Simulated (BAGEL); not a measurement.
**N2O (nitrous oxide): HF/cc-pVTZ (density fitting with qzvpp-jkfit)**

What is the energy change on altering one bond length of N2O (nitrous oxide) at HF/cc-pVTZ (density fitting with qzvpp-jkfit)? 

Program for the calculation: BAGEL 1.2.2.

**The experiment to reproduce.**

NIST CCCBDB quotes, for the gas: dipole moment 0.17 D.

The runs below are set against these values where they give the same quantity.

### 1 The structure to begin with

The species is N2O (3 atoms), meant as a singlet with charge 0. SMILES: `N#[N+][O-]`. The shape is that of a PBE0-D4/def2-TZVP optimisation.

Bond lengths: N1–N2 1.118 Å, N2–O3 1.174 Å. Angles: N1–N2–O3 180.0°.

### 2 A single-point energy at HF/cc-pVTZ (density fitting with qzvpp-jkfit)

calc.json

```json
{ "bagel": [

{
  "title": "molecule",
  "basis": "cc-pvtz.json",
  "df_basis": "qzvpp-jkfit",
  "angstrom": true,
  "geometry": [
    { "atom": "N", "xyz": [      -0.511700,       1.001300,      -0.167900 ] },
    { "atom": "N", "xyz": [      -0.008400,       0.016500,      -0.002800 ] },
    { "atom": "O", "xyz": [       0.520100,      -1.017800,       0.170700 ] }
  ]
},

{ "title": "hf" },

{ "title": "print", "file": "orbitals.molden", "orbitals": true }

]}
```

The basis set cc-pVTZ is read from a file made from the Basis Set Exchange's data (not shown).

Started as:

```console
$ BAGEL_NUM_THREADS=1 BAGEL calc.json > calc.out
```

The program printed:

```text
* using 1 threads per process

  ===============================================================
  ===============================================================

  *** Geometry ***

  { "atom" : "N", "xyz" : [     -0.966973,      1.892183,     -0.317285 ] },
  { "atom" : "N", "xyz" : [     -0.015874,      0.031180,     -0.005291 ] },
  { "atom" : "O", "xyz" : [      0.982847,     -1.923363,      0.322576 ] },

  Number of auxiliary basis functions:      231

  Since a DF basis is specified, we compute 2- and 3-index integrals:
    o Being stored without compression. Storage requirement is 0.015 GB

  Number of basis functions:       90
  Number of electrons      :       22

    * METHOD: MOLECULE                             0.07

  *** RHF ***

  === Nuclear Repulsion ===
    61.3478617300

      * DIIS with orbital gradients will be used.

  === RHF iteration (cc-pvtz.json) ===
      0       -183.66467163          0.01792217           0.02
      1       -183.70919154          0.01329443           0.02
      2       -183.75058894          0.00172656           0.02
      3       -183.75160278          0.00079710           0.02
      4       -183.75181523          0.00038333           0.02
      5       -183.75185624          0.00008647           0.02
      6       -183.75186053          0.00003990           0.02
      7       -183.75186125          0.00001238           0.02
      8       -183.75186128          0.00000581           0.02
      9       -183.75186129          0.00000136           0.02
     10       -183.75186129          0.00000089           0.02
     11       -183.75186129          0.00000025           0.02
     12       -183.75186129          0.00000005           0.02
     13       -183.75186129          0.00000002           0.02
     14       -183.75186129          0.00000000           0.02
    * SCF iteration converged.

    * Permanent dipole moment:
           (    0.098126,    -0.192084,     0.032246) a.u.

    * METHOD: HF                                   0.31

    * METHOD: PRINT                                0.02

  ===============================================================
```

Run time: 0.52 s. Hardware: 1 thread of Arm Neoverse V1, shared host.

### 3 The distorted shape at the same level

input.json

```json
{ "bagel" : [

{
  "title" : "molecule",
  "basis" : "cc-pvtz.json",
  "df_basis" : "qzvpp-jkfit",
  "angstrom" : true,
  "geometry" : [
    { "atom" : "N", "xyz" : [   -1.145919,    2.242498,   -0.376106 ] },
    { "atom" : "N", "xyz" : [   -0.642619,    1.257698,   -0.211006 ] },
    { "atom" : "O", "xyz" : [    0.520100,   -1.017800,    0.170700 ] }
  ]
},
{ "title" : "hf" },
{ "title" : "print", "file" : "orbitals.molden", "orbitals" : true }

]}
```

The basis set cc-pVTZ is read from a file made from the Basis Set Exchange's data (not shown).

Started as:

```console
$ BAGEL_NUM_THREADS=1 BAGEL input.json > input.out
```

The program printed:

```text
* using 1 threads per process

  ===============================================================
  ===============================================================

  *** Geometry ***

  { "atom" : "N", "xyz" : [     -2.165473,      4.237707,     -0.710737 ] },
  { "atom" : "N", "xyz" : [     -1.214374,      2.376705,     -0.398744 ] },
  { "atom" : "O", "xyz" : [      0.982847,     -1.923363,      0.322576 ] },

  Number of auxiliary basis functions:      231

  Since a DF basis is specified, we compute 2- and 3-index integrals:
    o Being stored without compression. Storage requirement is 0.015 GB

  Number of basis functions:       90
  Number of electrons      :       22

    * METHOD: MOLECULE                             0.07

  *** RHF ***

  === Nuclear Repulsion ===
    42.6631025174

      * DIIS with orbital gradients will be used.

  === RHF iteration (cc-pvtz.json) ===
      0       -183.30951698          0.02500105           0.02
      1       -183.56850326          0.01094085           0.02
      2       -183.65871208          0.00283502           0.02
      3       -183.66445770          0.00083827           0.02
      4       -183.66474011          0.00044280           0.02
      5       -183.66480187          0.00009981           0.02
      6       -183.66480555          0.00001728           0.02
      7       -183.66480573          0.00000534           0.02
      8       -183.66480575          0.00000103           0.02
      9       -183.66480575          0.00000025           0.02
     10       -183.66480575          0.00000010           0.02
     11       -183.66480575          0.00000004           0.02
     12       -183.66480575          0.00000001           0.02
     13       -183.66480575          0.00000000           0.02
    * SCF iteration converged.

    * Permanent dipole moment:
           (    0.045618,    -0.089272,     0.014973) a.u.

    * METHOD: HF                                   0.30

    * METHOD: PRINT                                0.02

  ===============================================================
```

Wall time 0.52 s (1 thread of Arm Neoverse V1, shared host).

### 4 What came out

At HF/cc-pVTZ (density fitting with qzvpp-jkfit):

| quantity | value |
| --- | --- |
| first shape: total energy | -183.75186 Eh |
| first shape: dipole moment | 0.55 D |
| first shape: HOMO energy | -13.33 eV |
| first shape: LUMO energy | 4.40 eV |
| first shape: HOMO–LUMO gap | 17.73 eV |
| distorted shape: total energy | -183.66481 Eh |
| distorted shape: dipole moment | 0.26 D |
| distorted shape: HOMO energy | -15.60 eV |
| distorted shape: LUMO energy | 0.24 eV |
| distorted shape: HOMO–LUMO gap | 15.84 eV |
| energy change with the N2–O3 bond stretched from 1.174 to 2.584 Å | 2.369 eV |

In words: With the N2–O3 bond stretched from 1.174 to 2.584 Å the energy rises by 2.37 eV (55 kcal/mol). The first shape isn't relaxed at this level, so the change isn't measured from a minimum. A restricted reference can't describe the breaking bond well at this length. Experiment gives 0.17 D for the dipole moment (NIST CCCBDB), so the computed value is 0.38 D (226 %) too high.
